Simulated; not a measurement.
# C4H6O: a spread of methods and bases, part 2 of 2

Gaussian basis; the settings change from run to run. Earlier steps stand in the parts before.

## Step 9: wB97M-V/pcseg-2

Options: atoms shaken by 0.03 Å.

in.yaml reads:

```yaml
crystal:
  periodic: [false, false, false]
  atoms:
    - {symbol: C, position_ang: [0.533626, 0.357755, 1.366918]}
    - {symbol: C, position_ang: [0.082538, 0.030685, 0.135852]}
    - {symbol: C, position_ang: [-1.317087, -0.195903, -0.301449]}
    - {symbol: C, position_ang: [1.179503, -0.220155, -0.971482]}
    - {symbol: O, position_ang: [0.957285, -0.532596, -2.113596]}
    - {symbol: H, position_ang: [-0.167801, 0.551368, 2.190866]}
    - {symbol: H, position_ang: [1.586650, 0.436143, 1.492652]}
    - {symbol: H, position_ang: [-1.522921, 0.510112, -1.100011]}
    - {symbol: H, position_ang: [-1.453153, -1.148415, -0.636920]}
    - {symbol: H, position_ang: [-1.981534, 0.043842, 0.550802]}
    - {symbol: H, position_ang: [2.216992, -0.140657, -0.575639]}
basis:
  gaussian: {orbitals: pcseg-2}
hamiltonian: {xc: {name: wB97M-V}}
```

Run with:

```console
dft run in.yaml --threads 4 --pin off --events-out ev --progress --plain --max-ram 10444MiB
```

The log of the run:

```text
Functional definition: wB97M-V
  name "wB97M-V"
  cite "Mardirossian & Head-Gordon, J. Chem. Phys. 144, 214110 (2016) doi:10.1063/1.4952647"
  cite "Becke, J. Chem. Phys. 107, 8554 (1997) doi:10.1063/1.475007"
  cite "Vydrov & Van Voorhis, J. Chem. Phys. 133, 244103 (2010) doi:10.1063/1.3521275"
  # Of w^i u^j: cxij and so on, Table III.
  parameter omega = 0.3/bohr
  parameter cx = 0.15
  parameter cx01 = 1.007
  parameter cx10 = 0.259
  parameter css00 = 0.443
  parameter css04 = -1.437
  parameter css10 = -4.535
  parameter css20 = -3.390
  parameter css43 = 4.278
  parameter cos00 = 1.000
  parameter cos10 = 1.358
  parameter cos20 = 2.924
  parameter cos21 = -8.812
  parameter cos60 = -1.390
  parameter cos61 = 9.142
  parameter b = 6.0
  parameter c = 0.01
  gx(w, u) = 1 - cx + cx01*u + cx10*w
  gss(w, u) = css00 + css04*u^4 + css10*w + css20*w^2 + css43*w^4*u^3
  gos(w, u) = cos00 + cos10*w + (cos20 + cos21*u)*w^2 + (cos60 + cos61*u)*w^6
  exchange = spin_sum(e_x_unif_sr(omega)*gx(b97_w, b97_u_x)) + cx*exact_x_sr(omega) + exact_x_lr(omega)
  correlation = spin_sum(e_c_pw_mod_same_spin*gss(b97_w, b97_u_same))
      + integral(e_c_pw_mod_opposite_spin*gos(b97_w_opposite, b97_u_opposite)) + vv10(b, c)
1106 factors; their error is unknown
312 factors; integrals over basis functions are off by at most 1.1e-5 eV
mean field evaluation 1: about -6285.7096 eV, gradient 5.3e1 eV
mean field evaluation 2: about -6286.6901 eV, gradient 5.3e1 eV
mean field evaluation 4: about -6291.4611 eV, gradient 2.3e0 eV
mean field evaluation 8: about -6291.4809 eV, gradient 7.8e-2 eV
mean field evaluation 16: about -6291.4500 eV, gradient 1.3e-4 eV
mean field -6291.45001867 eV, -231.2065236880 hartree, gradient 5.8e-5 eV, S^2 0.000000; 0 other end points of the search recorded, 0 dependent functions left out
reference -6291.45007402 eV, -231.2065257223 hartree; 19, 19 occupied and 215, 215 virtual orbitals, 1106 factors
Total energy: -6291.45007402 eV, -231.2065257223 hartree
```

Wall time 6.5 s (4 threads of Arm Neoverse V1, shared host); peak memory 0.53 GiB.

## Step 10: RPBE/aug-pcseg-2

Options: atoms shaken by 0.15 Å, D4 dispersion.

in.yaml reads:

```yaml
crystal:
  periodic: [false, false, false]
  atoms:
    - {symbol: C, position_ang: [0.445722, 0.276413, 1.437590]}
    - {symbol: C, position_ang: [0.203031, -0.112559, 0.039489]}
    - {symbol: C, position_ang: [-1.585092, -0.059217, -0.198130]}
    - {symbol: C, position_ang: [1.070048, -0.475238, -0.727920]}
    - {symbol: O, position_ang: [0.826784, -0.504641, -1.881687]}
    - {symbol: H, position_ang: [-0.143069, 0.821321, 1.887759]}
    - {symbol: H, position_ang: [1.970979, 0.672090, 1.538814]}
    - {symbol: H, position_ang: [-1.452828, 0.690791, -1.132740]}
    - {symbol: H, position_ang: [-1.507341, -0.924598, -0.596173]}
    - {symbol: H, position_ang: [-1.901839, 0.079366, 0.562131]}
    - {symbol: H, position_ang: [2.240805, -0.079588, -0.774148]}
basis:
  gaussian: {orbitals: aug-pcseg-2}
hamiltonian: {xc: {name: RPBE}, dispersion: d4}
output: {forces: true}
```

The command is unchanged.

The log of the run:

```text
Functional definition: RPBE
  name "RPBE"
  cite "Hammer, Hansen & Nørskov, Phys. Rev. B 59, 7413 (1999) doi:10.1103/PhysRevB.59.7413"
  cite "Perdew, Burke & Ernzerhof, Phys. Rev. Lett. 77, 3865 (1996) doi:10.1103/PhysRevLett.77.3865"
  parameter kappa = 0.804
  parameter beta = 0.06672455060314922
  exchange = rpbe_x(kappa = kappa, mu = beta*pi^2/3)
  correlation = pbe_c(beta = beta)
1373 factors; their error is unknown
mean field evaluation 1: about -6267.5468 eV, gradient 8.5e1 eV
mean field evaluation 2: about -6140.7534 eV, gradient 2.0e2 eV
mean field evaluation 4: about -6282.8825 eV, gradient 3.1e1 eV
mean field evaluation 8: about -6285.3506 eV, gradient 1.5e0 eV
mean field evaluation 16: about -6285.2854 eV, gradient 9.9e-3 eV
mean field -6285.28534497 eV, -230.9799761082 hartree, gradient 1.5e-5 eV, S^2 0.000000; 0 other end points of the search recorded, 0 dependent functions left out
the calculation of the forces begins
reference -6285.28541580 eV, -230.9799787113 hartree; 19, 19 occupied and 349, 349 virtual orbitals, 1373 factors
Total energy: -6286.11702548 eV, -231.0105398034 hartree
Atom 0 at     0.445722     0.276413     1.437590 Å, force    10.347774    -4.395407    -9.498957 eV/Å
Atom 1 at     0.203031    -0.112559     0.039489 Å, force   -12.137353     4.746666    16.838436 eV/Å
Atom 2 at    -1.585092    -0.059217    -0.198130 Å, force    12.469136     3.113211   -17.539852 eV/Å
Atom 3 at     1.070048    -0.475238    -0.727920 Å, force    13.058981    -0.202174    -6.485640 eV/Å
Atom 4 at     0.826784    -0.504641    -1.881687 Å, force    -2.222389    -1.958045    -7.678176 eV/Å
Atom 5 at    -0.143069     0.821321     1.887759 Å, force    -6.091751     5.312435     5.303210 eV/Å
Atom 6 at     1.970979     0.672090     1.538814 Å, force    -4.168303    -1.319405     0.225002 eV/Å
Atom 7 at    -1.452828     0.690791    -1.132740 Å, force    -1.313431    -1.108875     2.364752 eV/Å
Atom 8 at    -1.507341    -0.924598    -0.596173 Å, force    -1.122754    -6.377083    -2.661036 eV/Å
Atom 9 at    -1.901839     0.079366     0.562131 Å, force    -7.585230     3.566855    16.726959 eV/Å
Atom 10 at     2.240805    -0.079588    -0.774148 Å, force    -1.234679    -1.378177     2.405303 eV/Å
Dipole moment:    -0.250508     0.164617     0.434817 e Å
```

Wall time 5.5 s (4 threads of Arm Neoverse V1, shared host); peak memory 0.46 GiB.

Largest force 21.744 eV/Å, dipole 2.54 D.

## Step 11: All runs side by side

| level | charge | multiplicity | geometry | functions | energy (eV) | time |
| --- | --- | --- | --- | --- | --- | --- |
| r2SCANh/aug-cc-pVTZ | 0 | 1 | shaken | 368 | -6290.140 | 8.5 s |
| B97/aug-pcseg-2 | 1 | 2 | relaxed | 368 | -6282.766 | 61 s |
| PBE-QIDH/6-31++G** | -1 | 2 | relaxed | 131 | -6282.159 | 14 s |
| PBE-QIDH/ANO-RCC-VTZP | 0 | 1 | relaxed | 234 | -6289.463 | 3.5 min |
| revPBE/ANO-RCC-VTZP | 0 | 3 | scaled | 234 | -6290.264 | 12 s |
| wB97/def2-mTZVPP | 0 | 1 | relaxed | 130 | -6293.041 | 2.1 s |
| revPBE0/cc-pVDZ | 0 | 1 | relaxed | 100 | -6289.743 | 0.8 s |
| wB97M-V/pcseg-2 | 0 | 1 | shaken | 234 | -6291.450 | 6.5 s |
| RPBE/aug-pcseg-2 | 0 | 1 | shaken | 368 | -6286.117 | 5.5 s |

## Step 12: Results

What follows sums up all 2 parts.

```
                                         quantity                           value
                                             runs                               9
                                         quickest          revPBE0/cc-pVDZ, 0.8 s
                                          slowest  PBE-QIDH/ANO-RCC-VTZP, 3.5 min
spread of total energies, same state and geometry                          3.6 eV
                  dipole, same state and geometry                  2.64 to 2.99 D
```

**Reading.** PBE-QIDH/ANO-RCC-VTZP took 261 times as long as revPBE0/cc-pVDZ. The jobs differ in tasks and options as well as level. Total energies at one charge and spin differ by 4 eV between levels, so only differences within one level mean anything. At the PBE0-D4/def2-TZVP geometry and in the same state, runs without warnings or point charges leave forces up to 0.71 eV/Å (revPBE0/cc-pVDZ), against 21.7 eV/Å where the atoms were moved. At that geometry and state the dipole changes by 13 % between the lowest and highest value.
